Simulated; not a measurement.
# SiPH3+ (doublet): from Hartree-Fock to the top rungs, cc-pVTZ

How much of the correlation energy of SiPH3+ (doublet) does each wave-function method recover here?

The runs use an electronic-structure code, Gaussian basis; cc-pVTZ, core rule «outside noble gas», up to 10 orbitals frozen.

The runs, in order: UHF; CCSD(T) on ROHF; CCSD(T) on UHF; BCCD(T) on ROHF; CCSDT(Q) on ROHF; CCSDT(Q) on UHF.

9 further runs of the same task are left out: 3 for a known fault of the program, 6 set aside as unsound or not needed.

## Step 1: What is computed

The geometry is a PBE0/def2-TZVP stationary point (not a proven minimum) of the parent state, kept for this charge and spin.

5 atoms, charge 1, spin multiplicity 2.

Atoms are counted from 1 here; the program's logs count them from 0.

Bond lengths: Si1–P2 2.245 Å, Si1–H3 1.489 Å, Si1–H4 1.489 Å, Si1–H5 1.489 Å. Angles: P2–Si1–H3 110.2°, P2–Si1–H4 110.2°, P2–Si1–H5 110.2°, H3–Si1–H4 108.7°, H3–Si1–H5 108.7°, H4–Si1–H5 108.7°.

As a file:

```tsv
atom	x (Å)	y (Å)	z (Å)
Si1	-1.0950	-0.0080	0.0023
P2	1.1500	0.0085	-0.0025
H3	-1.6191	1.3853	0.0058
H4	-1.6011	-0.7124	1.2123
H5	-1.6063	-0.7084	-1.2077
```

In the tables R marks a restricted open-shell determinant and U an unrestricted one; energies count from the table's Hartree-Fock row.

## Step 2: UHF

Contents of in.yaml:

```yaml
crystal:
  periodic: [false, false, false]
  atoms:
    - {symbol: Si, position_ang: [-1.095022, -0.008048, 0.002339]}
    - {symbol: P, position_ang: [1.149978, 0.008452, -0.002457]}
    - {symbol: H, position_ang: [-1.619119, 1.385319, 0.005761]}
    - {symbol: H, position_ang: [-1.601124, -0.712390, 1.212266]}
    - {symbol: H, position_ang: [-1.606323, -0.708402, -1.207717]}
basis:
  gaussian: {orbitals: cc-pVTZ}
total_charge: 1
magnetization: {spin_polarized: true, initial_magnetization: 1}
hamiltonian: {xc: hf}
output: {orbitals: {seedname: orbitals}}
```

On the command line:

```bash
> dft run in.yaml --threads 1 --pin off --events-out ev --progress --plain --max-ram 4096MiB --backend cpu
```

Output:

```text
Functional definition: HF
  name "HF"
  cite "Fock, Z. Phys. 61, 126 (1930) doi:10.1007/BF01340294"
  parent pbe
  exchange = exact_x
  correlation = 0
893 factors; their error is unknown
mean field evaluation 1: about -17170.2645 eV, gradient 1.1e1 eV
mean field evaluation 2: about -17171.6393 eV, gradient 4.2e0 eV
mean field evaluation 4: about -17171.8901 eV, gradient 4.1e-1 eV
mean field evaluation 8: about -17172.4415 eV, gradient 5.0e-1 eV
mean field evaluation 16: about -17172.5206 eV, gradient 5.6e-1 eV
mean field evaluation 32: about -17172.6126 eV, gradient 1.7e-5 eV
mean field evaluation 64: about -17172.4888 eV, gradient 9.7e-1 eV
mean field evaluation 96: about -17172.6016 eV, gradient 2.1e-2 eV
mean field evaluation 128: about -17170.9743 eV, gradient 3.5e0 eV
mean field evaluation 160: about -17169.6637 eV, gradient 7.5e0 eV
mean field evaluation 192: about -17172.6092 eV, gradient 2.0e-2 eV
mean field evaluation 224: about -17172.6126 eV, gradient 5.4e-3 eV
mean field evaluation 256: about -17171.8943 eV, gradient 1.4e-1 eV
mean field evaluation 288: about -17172.6126 eV, gradient 2.6e-3 eV
mean field -17172.61260507 eV, -631.0818732214 hartree, gradient 7.0e-6 eV, S^2 1.296982; 7 other end points of the search recorded, 0 dependent functions left out
reference -17172.61260507 eV, -631.0818732214 hartree; 16, 15 occupied and 94, 95 virtual orbitals, 893 factors
Total energy: -17172.61260507 eV, -631.0818732214 hartree
```

It took 17 s on 1 thread of AMD EPYC 7R13, shared host; peak memory 0.28 GiB.

From the report: ⟨S²⟩ of the determinant 1.297 (pure doublet: 0.75). The determinant is far from a pure spin state, so its energy mixes those of several spin states (harmless only where they are near-degenerate, as at dissociation).

## Step 3: CCSD(T) on ROHF

in.yaml: that of step 2 with these lines changed.

```diff
@@ -11,4 +11,3 @@
 total_charge: 1
-magnetization: {spin_polarized: true, initial_magnetization: 1}
-hamiltonian: {xc: hf}
-output: {orbitals: {seedname: orbitals}}
+magnetization: {spin_polarized: false, initial_magnetization: 1}
+correlation: {method: ccsd_t, electrons: outside_noble_gas}
```

On the command line:

```bash
> dft run in.yaml --threads 2 --pin off --events-out ev --progress --plain --max-ram 24576MiB --backend cuda --devices 0, --max-vram 18GiB
```

Output:

```text
Functional definition: HF
  name "HF"
  cite "Fock, Z. Phys. 61, 126 (1930) doi:10.1007/BF01340294"
  parent pbe
  exchange = exact_x
  correlation = 0
629 factors; integrals over basis functions are off by at most 6.4e-4 eV
mean field evaluation 1: about -17170.7715 eV, gradient 1.5e1 eV
mean field evaluation 2: about -17170.7782 eV, gradient 1.5e1 eV
mean field evaluation 4: about -17172.2606 eV, gradient 2.0e0 eV
mean field evaluation 8: about -17172.2980 eV, gradient 1.5e-1 eV
mean field evaluation 16: about -17172.2862 eV, gradient 4.5e-1 eV
mean field evaluation 32: about -17172.2983 eV, gradient 1.5e-6 eV
mean field evaluation 64: about -17172.2983 eV, gradient 4.9e-5 eV
mean field evaluation 96: about -17172.2982 eV, gradient 1.6e-2 eV
mean field evaluation 128: about -17169.9814 eV, gradient 2.5e-4 eV
mean field evaluation 160: about -17169.9917 eV, gradient 4.2e-1 eV
mean field evaluation 192: about -17169.9814 eV, gradient 8.2e-4 eV
mean field -17172.29827896 eV, -631.0703219499 hartree, gradient 9.0e-6 eV, S^2 0.750000; 9 other end points of the search recorded, 0 dependent functions left out
mean field evaluation 224: about -17172.4424 eV, gradient 2.0e-4 eV
mean field evaluation 256: about -17172.4783 eV, gradient 1.6e0 eV
mean field evaluation 288: about -17172.4424 eV, gradient 2.4e-3 eV
mean field evaluation 320: about -17172.4095 eV, gradient 4.1e0 eV
mean field evaluation 352: about -17170.1345 eV, gradient 6.0e0 eV
mean field evaluation 384: about -17172.4319 eV, gradient 6.1e-1 eV
mean field evaluation 416: about -17172.5977 eV, gradient 4.6e-1 eV
mean field evaluation 448: about -17172.5965 eV, gradient 6.0e-1 eV
determinant -17172.29827896 eV, -631.0703219499 hartree, with singles and doubles -17179.62023448 eV, -631.3393988524 hartree
determinant -17172.29825219 eV, -631.0703209663 hartree, with singles and doubles -17179.62026325 eV, -631.3393999095 hartree
determinant -17169.98140744 eV, -630.9851784921 hartree, with singles and doubles -17177.46331388 eV, -631.2601334822 hartree
determinant -17169.98138016 eV, -630.9851774895 hartree, with singles and doubles -17177.46267814 eV, -631.2601101192 hartree
determinant -17172.29827896 eV, -631.0703219499 hartree, with singles and doubles -17179.47079493 eV, -631.3339070503 hartree
determinant -17172.29825219 eV, -631.0703209663 hartree, with singles and doubles -17179.47080620 eV, -631.3339074642 hartree
mean field evaluation 480: about -17172.2983 eV, gradient 1.5e-6 eV
unrestricted determinant -17172.61311580 eV, -631.0818919905 hartree, S^2 1.2970
10 core orbitals not correlated: weight in the atoms' cores, before any rotation towards them, 1.000 or more for the frozen orbitals, at most 0.000 for the correlated occupied ones
reference -17172.29827896 eV, -631.0703219499 hartree; 6, 5 occupied and 94, 95 virtual orbitals, 629 factors
second order -5.81501669 eV of doubles, -0.08402343 eV of singles
cycle   1  -7.17251604 eV  change   -6.7e-8 eV  update   2.9e-6
perturbative correction -0.26248158 eV, -0.0096460201 hartree
Total energy: -17179.73327658 eV, -631.3435530728 hartree
```

Wall time 21 s (1 × H100 (card shared with other runs) with 2 threads of AMD EPYC 7R13, shared host); peak host memory 0.81 GiB.

From the report: correlation -7.4350 eV; T1 0.027; largest double amplitude 0.08.

## Step 4: CCSD(T) on UHF

in.yaml: that of step 3 with these lines changed.

```diff
@@ -11,3 +11,3 @@
 total_charge: 1
-magnetization: {spin_polarized: false, initial_magnetization: 1}
+magnetization: {spin_polarized: true, initial_magnetization: 1}
 correlation: {method: ccsd_t, electrons: outside_noble_gas}
```

Launched as before.

Output:

```text
Functional definition: HF
  name "HF"
  cite "Fock, Z. Phys. 61, 126 (1930) doi:10.1007/BF01340294"
  parent pbe
  exchange = exact_x
  correlation = 0
629 factors; integrals over basis functions are off by at most 6.4e-4 eV
mean field evaluation 1: about -17170.8068 eV, gradient 1.1e1 eV
mean field evaluation 2: about -17170.8137 eV, gradient 1.1e1 eV
mean field evaluation 4: about -17172.3899 eV, gradient 1.6e0 eV
mean field evaluation 8: about -17172.4424 eV, gradient 8.5e-4 eV
mean field evaluation 16: about -17172.6054 eV, gradient 9.2e-2 eV
mean field evaluation 32: about -17172.1785 eV, gradient 4.2e0 eV
mean field evaluation 64: about -17172.6131 eV, gradient 2.6e-3 eV
mean field evaluation 96: about -17169.3806 eV, gradient 3.0e-5 eV
mean field evaluation 128: about -17172.5646 eV, gradient 7.5e-1 eV
mean field evaluation 160: about -17171.9205 eV, gradient 6.5e0 eV
mean field evaluation 192: about -17172.6129 eV, gradient 4.2e-2 eV
mean field evaluation 224: about -17171.9169 eV, gradient 5.9e0 eV
mean field evaluation 256: about -17172.5877 eV, gradient 1.4e0 eV
mean field evaluation 288: about -17172.6131 eV, gradient 9.4e-4 eV
mean field evaluation 320: about -17171.7128 eV, gradient 1.4e0 eV
mean field evaluation 352: about -17166.9664 eV, gradient 3.9e0 eV
mean field evaluation 384: about -17172.6096 eV, gradient 2.3e-2 eV
mean field evaluation 416: about -17172.4398 eV, gradient 2.3e-1 eV
mean field evaluation 448: about -17167.7177 eV, gradient 1.5e-1 eV
mean field evaluation 480: about -17169.6777 eV, gradient 9.2e0 eV
mean field evaluation 512: about -17171.8123 eV, gradient 2.6e-1 eV
mean field evaluation 544: about -17171.7338 eV, gradient 2.0e-4 eV
mean field evaluation 576: about -17169.3806 eV, gradient 1.2e-2 eV
mean field evaluation 608: about -17166.5397 eV, gradient 1.2e1 eV
mean field evaluation 640: about -17172.4424 eV, gradient 3.8e-3 eV
mean field evaluation 672: about -17171.7336 eV, gradient 4.4e-4 eV
mean field evaluation 704: about -17170.1636 eV, gradient 1.6e-1 eV
mean field evaluation 736: about -17169.3806 eV, gradient 1.9e-2 eV
mean field evaluation 768: about -17169.3746 eV, gradient 5.6e0 eV
mean field evaluation 800: about -17171.8130 eV, gradient 3.3e-1 eV
mean field evaluation 832: about -17171.7134 eV, gradient 1.2e0 eV
mean field evaluation 864: about -17169.2228 eV, gradient 2.2e0 eV
mean field evaluation 896: about -17170.1645 eV, gradient 9.9e-2 eV
mean field evaluation 928: about -17169.3250 eV, gradient 8.9e-3 eV
mean field evaluation 960: about -17165.4740 eV, gradient 9.2e0 eV
mean field evaluation 992: about -17171.7338 eV, gradient 1.2e-2 eV
mean field evaluation 1024: about -17170.1640 eV, gradient 2.5e-2 eV
mean field evaluation 1056: about -17170.1635 eV, gradient 1.6e-1 eV
mean field evaluation 1088: about -17167.4057 eV, gradient 9.0e0 eV
mean field evaluation 1120: about -17171.7338 eV, gradient 4.8e-4 eV
mean field evaluation 1152: about -17172.6053 eV, gradient 1.5e-1 eV
mean field evaluation 1184: about -17171.5072 eV, gradient 2.5e0 eV
mean field evaluation 1216: about -17171.2514 eV, gradient 3.6e0 eV
mean field evaluation 1248: about -17171.6826 eV, gradient 2.0e0 eV
mean field evaluation 1280: about -17170.8587 eV, gradient 6.8e0 eV
mean field evaluation 1312: about -17167.4154 eV, gradient 5.4e0 eV
mean field evaluation 1344: about -17170.1640 eV, gradient 1.5e-3 eV
mean field evaluation 1376: about -17172.5982 eV, gradient 1.9e-3 eV
mean field evaluation 1408: about -17172.4424 eV, gradient 1.5e-2 eV
mean field evaluation 1440: about -17169.0409 eV, gradient 8.4e0 eV
mean field evaluation 1472: about -17171.8693 eV, gradient 6.2e-1 eV
mean field evaluation 1504: about -17170.7617 eV, gradient 8.3e0 eV
mean field evaluation 1536: about -17170.1547 eV, gradient 5.4e-1 eV
mean field evaluation 1568: about -17169.3906 eV, gradient 1.1e0 eV
mean field evaluation 1600: about -17169.8160 eV, gradient 1.9e0 eV
mean field evaluation 1632: about -17170.1537 eV, gradient 1.1e-1 eV
mean field evaluation 1664: about -17171.7272 eV, gradient 6.7e-1 eV
mean field evaluation 1696: about -17170.1644 eV, gradient 6.9e-2 eV
mean field evaluation 1728: about -17168.8941 eV, gradient 5.9e0 eV
mean field evaluation 1760: about -17169.3810 eV, gradient 1.4e-1 eV
mean field evaluation 1792: about -17168.7422 eV, gradient 4.9e-2 eV
mean field evaluation 1824: about -17172.4426 eV, gradient 4.9e-2 eV
mean field evaluation 1856: about -17172.4779 eV, gradient 3.9e-1 eV
mean field evaluation 1888: about -17171.7376 eV, gradient 2.6e-1 eV
mean field evaluation 1920: about -17171.8111 eV, gradient 3.3e-4 eV
mean field evaluation 1952: about -17168.7688 eV, gradient 4.3e0 eV
mean field evaluation 1984: about -17167.7188 eV, gradient 1.4e-2 eV
mean field evaluation 2016: about -17167.7183 eV, gradient 1.2e-1 eV
mean field evaluation 2048: about -17169.3259 eV, gradient 1.2e0 eV
mean field evaluation 2080: about -17169.3806 eV, gradient 7.6e-4 eV
mean field -17172.61311580 eV, -631.0818919905 hartree, gradient 2.5e-6 eV, S^2 1.296983; 31 other end points of the search recorded, 0 dependent functions left out
determinant -17172.61311580 eV, -631.0818919905 hartree, with singles and doubles -17179.50983671 eV, -631.3353418089 hartree
determinant -17172.59815524 eV, -631.0813421999 hartree, with singles and doubles -17179.50393800 eV, -631.3351250356 hartree
determinant -17172.44242175 eV, -631.0756190998 hartree, with singles and doubles -17179.62295307 eV, -631.3394987586 hartree
determinant -17172.44235446 eV, -631.0756166270 hartree, with singles and doubles -17179.62276863 eV, -631.3394919804 hartree
determinant -17171.81107175 eV, -631.0524174152 hartree, with singles and doubles -17178.49272416 eV, -631.2979636122 hartree
determinant -17171.73377897 eV, -631.0495769580 hartree, with singles and doubles -17178.48496725 eV, -631.2976785509 hartree
determinant -17171.73355725 eV, -631.0495688098 hartree, with singles and doubles -17178.48491796 eV, -631.2976767398 hartree
determinant -17170.16401438 eV, -630.9918891734 hartree, with singles and doubles -17177.46574890 eV, -631.2602229674 hartree
determinant -17170.16398860 eV, -630.9918882259 hartree, with singles and doubles -17177.46503239 eV, -631.2601966363 hartree
determinant -17169.38059752 eV, -630.9630991349 hartree, with singles and doubles -17176.18097493 eV, -631.2130083951 hartree
determinant -17169.32496165 eV, -630.9610545540 hartree, with singles and doubles -17176.13053980 eV, -631.2111549381 hartree
determinant -17172.61311580 eV, -631.0818919905 hartree, with singles and doubles -17179.44867272 eV, -631.3330940741 hartree
determinant -17172.59815524 eV, -631.0813421999 hartree, with singles and doubles -17179.44636591 eV, -631.3330093003 hartree
determinant -17172.44242175 eV, -631.0756190998 hartree, with singles and doubles -17179.47597788 eV, -631.3340975201 hartree
determinant -17172.44235446 eV, -631.0756166270 hartree, with singles and doubles -17179.47598643 eV, -631.3340978342 hartree
10 core orbitals not correlated: weight in the atoms' cores, before any rotation towards them, 1.000 or more for the frozen orbitals, at most 0.000 for the correlated occupied ones
reference -17172.44235446 eV, -631.0756166270 hartree; 6, 5 occupied and 94, 95 virtual orbitals, 629 factors
second order -5.73386610 eV of doubles, -0.00000000 eV of singles
cycle   1  -7.03363245 eV  change   -4.8e-7 eV  update   5.6e-6
perturbative correction -0.25719176 eV, -0.0094516229 hartree
Total energy: -17179.73317867 eV, -631.3435494748 hartree
```

It took 32 s on 1 × H100 (card shared with other runs) with 2 threads of AMD EPYC 7R13, shared host; peak host memory 0.83 GiB.

From the report: ⟨S²⟩ of the determinant 0.765 (pure doublet: 0.75); correlation -7.2908 eV; T1 0.025; largest double amplitude 0.08.

## Step 5: BCCD(T) on ROHF

in.yaml: that of step 4 with these lines changed.

```diff
@@ -11,3 +11,3 @@
 total_charge: 1
-magnetization: {spin_polarized: true, initial_magnetization: 1}
-correlation: {method: ccsd_t, electrons: outside_noble_gas}
+magnetization: {spin_polarized: false, initial_magnetization: 1}
+correlation: {method: bccd_t, electrons: outside_noble_gas}
```

Launched as before.

Output:

```text
Functional definition: HF
  name "HF"
  cite "Fock, Z. Phys. 61, 126 (1930) doi:10.1007/BF01340294"
  parent pbe
  exchange = exact_x
  correlation = 0
629 factors; integrals over basis functions are off by at most 6.4e-4 eV
mean field evaluation 1: about -17170.7715 eV, gradient 1.5e1 eV
mean field evaluation 2: about -17170.7782 eV, gradient 1.5e1 eV
mean field evaluation 4: about -17172.2606 eV, gradient 2.0e0 eV
mean field evaluation 8: about -17172.2980 eV, gradient 1.5e-1 eV
mean field evaluation 16: about -17172.2862 eV, gradient 4.5e-1 eV
mean field evaluation 32: about -17172.2983 eV, gradient 1.5e-6 eV
mean field evaluation 64: about -17172.2983 eV, gradient 4.9e-5 eV
mean field evaluation 96: about -17172.2982 eV, gradient 1.6e-2 eV
mean field evaluation 128: about -17169.9814 eV, gradient 2.5e-4 eV
mean field evaluation 160: about -17169.9917 eV, gradient 4.2e-1 eV
mean field evaluation 192: about -17169.9814 eV, gradient 8.2e-4 eV
mean field -17172.29827896 eV, -631.0703219499 hartree, gradient 9.0e-6 eV, S^2 0.750000; 9 other end points of the search recorded, 0 dependent functions left out
mean field evaluation 224: about -17172.4424 eV, gradient 2.0e-4 eV
mean field evaluation 256: about -17172.4783 eV, gradient 1.6e0 eV
mean field evaluation 288: about -17172.4424 eV, gradient 2.4e-3 eV
mean field evaluation 320: about -17172.4095 eV, gradient 4.1e0 eV
mean field evaluation 352: about -17170.1345 eV, gradient 6.0e0 eV
mean field evaluation 384: about -17172.4319 eV, gradient 6.1e-1 eV
mean field evaluation 416: about -17172.5977 eV, gradient 4.6e-1 eV
mean field evaluation 448: about -17172.5965 eV, gradient 6.0e-1 eV
determinant -17172.29827896 eV, -631.0703219499 hartree, with singles and doubles -17179.62023448 eV, -631.3393988524 hartree
determinant -17172.29825219 eV, -631.0703209663 hartree, with singles and doubles -17179.62026325 eV, -631.3393999095 hartree
determinant -17169.98140744 eV, -630.9851784921 hartree, with singles and doubles -17177.46331388 eV, -631.2601334822 hartree
determinant -17169.98138016 eV, -630.9851774895 hartree, with singles and doubles -17177.46267814 eV, -631.2601101192 hartree
determinant -17172.29827896 eV, -631.0703219499 hartree, with singles and doubles -17179.47079493 eV, -631.3339070503 hartree
determinant -17172.29825219 eV, -631.0703209663 hartree, with singles and doubles -17179.47080620 eV, -631.3339074642 hartree
mean field evaluation 480: about -17172.2983 eV, gradient 1.5e-6 eV
unrestricted determinant -17172.61311580 eV, -631.0818919905 hartree, S^2 1.2970
10 core orbitals not correlated: weight in the atoms' cores, before any rotation towards them, 1.000 or more for the frozen orbitals, at most 0.000 for the correlated occupied ones
reference -17172.29827896 eV, -631.0703219499 hartree; 6, 5 occupied and 94, 95 virtual orbitals, 629 factors
second order -5.81501669 eV of doubles, -0.08402343 eV of singles
cycle   1  -7.16429459 eV  change    8.2e-3 eV  update   9.2e-3
cycle   2  -7.16105393 eV  change    3.2e-3 eV  update   1.6e-3
cycle   3  -7.15968175 eV  change    1.4e-3 eV  update   9.4e-4
cycle   4  -7.15933844 eV  change    3.4e-4 eV  update   2.9e-4
cycle   5  -7.15938742 eV  change   -4.9e-5 eV  update   1.5e-4
cycle   6  -7.15937449 eV  change    1.3e-5 eV  update   6.9e-5
cycle   7  -7.15936988 eV  change    4.6e-6 eV  update   4.3e-5
cycle   8  -7.15937316 eV  change   -3.3e-6 eV  update   2.3e-5
cycle   9  -7.15937803 eV  change   -4.9e-6 eV  update   1.4e-5
cycle  10  -7.15937700 eV  change    1.0e-6 eV  update   7.9e-6
perturbative correction -0.27598476 eV, -0.0101422528 hartree
Total energy: -17179.73364072 eV, -631.3435664546 hartree
```

Wall time 18 s (1 × H100 (card shared with other runs) with 2 threads of AMD EPYC 7R13, shared host); peak host memory 0.82 GiB.

From the report: correlation -7.4354 eV; largest double amplitude 0.08.

(Part 1 of 2 ends here.)
